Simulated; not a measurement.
SiC: computed property card

SiC:
```
CELL_PARAMETERS angstrom
      3.09198     0.00000     0.00000
     -1.54599     2.67774     0.00000
      0.00000     0.00000     5.07435
ATOMIC_POSITIONS crystal
  Si 0.66667 0.33333 0.00052
  Si 0.33333 0.66667 0.50052
  C  0.66667 0.33333 0.62468
  C  0.33333 0.66667 0.12468
```

Space group P6_3mc (No. 186), wurtzite; conventional cell a = b = 3.0920 Å, c = 5.0744 Å, α = β = 90.00°, γ = 120.00°.

Method: PBE in a plane-wave PAW code. Structure relaxed to zero pressure with the same functional. Other levels are named where they apply.

Cell and energy:

```yaml
volume_per_atom: 10.50 Å³
density: 3.17 g/cm³
Formation energy from the elements (no fitted shifts): -0.20 eV/atom
```

Electronic structure:

```yaml
band_gap: 2.31 eV (indirect)
valence_band_maximum: at Γ
conduction_band_minimum: at K (2 equivalent valleys)
smallest_direct_gap_on_the_standard_path: 3.94 eV
electron_effective_mass: 0.27, 0.44, 0.44 mₑ (principal values)
Weight of the conduction-edge state by species (Voronoi cells): Si 60 %, C 40 %
Hole effective mass, band 1 of 2 at the edge: 2.4 along x, 1.5 along z (mₑ)
Hole effective mass, band 2 of 2 at the edge: 0.32 along x, 1.5 along z (mₑ)
Weight of the valence-edge state by species (Voronoi cells): C 81 %, Si 19 %
```

Mechanics:

```yaml
Bulk modulus (Birch–Murnaghan fit): 213 GPa
Pressure derivative B′: 3.9
```

Measured values beside these (the calculation is for a static lattice, so differences also hold thermal and zero-point effects unless the basis says static lattice):

| quantity | measured | PBE | basis and source |
|---|---|---|---|
| gap (eV) | 3.33 | 2.31 | temperature not stated; as given in Daiki Deguchi, Kazunori Sato, Hiori Kino et al., Japanese Journal of Applied Physics (2016), arXiv:1512.06930 |
| a (Å) | 3.076 | 3.092 | room temperature; as given in Beate Paulus, Fa-Jian Shi, Hermann Stoll, Journal of Physics Condensed Matter (1997), arXiv:cond-mat/9701136 |
| c (Å) | 5.048 | 5.074 | room temperature; as given in Beate Paulus, Fa-Jian Shi, Hermann Stoll, Journal of Physics Condensed Matter (1997), arXiv:cond-mat/9701136 |

The PBE relaxation kept the symmetry of its start. The references are the lowest solids computed at this level, not always the standard phases.

Potentials: the later of the program's two PAW sets.
